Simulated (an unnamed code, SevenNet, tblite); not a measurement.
## C axis length of 1T (CdI2-type) SnS2: levels of theory against measurement

Reference value: 5.893 Å (measured, room temperature, no zero-point or thermal correction; as tabulated in Lima et al. (2018), arXiv:1803.05430).

```csv
level (code),value (Å),difference (%)
GFN1-xTB (tblite),5.318,-9.76
SevenNet-l3i5,6.708,+13.8
LDA (unnamed code),5.700,-3.28
PBE (unnamed code),6.983,+18.5
PBE+SOC (unnamed code),6.983,+18.5
PBEsol (unnamed code),6.066,+2.94
PBEsol+SOC (unnamed code),6.065,+2.92
PBE-D3(BJ) (unnamed code),5.807,-1.46
PBE-D4 (unnamed code),5.802,-1.54
rVV10 (unnamed code),5.836,-0.97
HSE06 (unnamed code),6.741,+14.4
PBE0 (unnamed code),6.757,+14.7
```

The reference is not for a static lattice or low temperature, so close values are not ranked against it. Off by more than 1.75 %, or 2.45 % on the side where a correction would as a rule narrow the miss (bounds picked here): PBE+SOC (+18.5 %), PBE (+18.5 %), PBE0 (+14.7 %), HSE06 (+14.4 %), SevenNet-l3i5 (+13.8 %), GFN1-xTB (-9.76 %), LDA (-3.28 %), PBEsol (+2.94 %), PBEsol+SOC (+2.92 %).

The measured value isn't corrected to a static lattice, so vibrations enter the comparison.  GFN1-xTB: the method was fitted mainly to molecules. GFN1-xTB: the run uses a supercell at the zone centre in place of a k mesh. SevenNet-l3i5: the potential was trained on PBE and PBE+U data without a dispersion term, and like PBE it makes the c axis far too long. LDA: LDA has no dispersion term either, though it tends to give short spacings of layers, chains or molecules. PBE, PBE+SOC: for a layered or molecular solid the relaxed cell lies over 5 % above the published volume, where the minimum can be shallow. PBE, PBE+SOC, PBEsol, PBEsol+SOC, HSE06, PBE0: the cell comes from a level without a dispersion term, which matters for the spacing of layers, chains or molecules. Cutoffs and k meshes differ between the levels. The unnamed code's density-functional and Hartree–Fock values are scalar-relativistic unless marked +SOC, with PAW data made under PBE.

Machine-learned potentials (SevenNet-l3i5) are trained on DFT data: a solid inside that data is no test of them.

Differences are worked out from the printed values.

The unnamed code is a first-principles code.
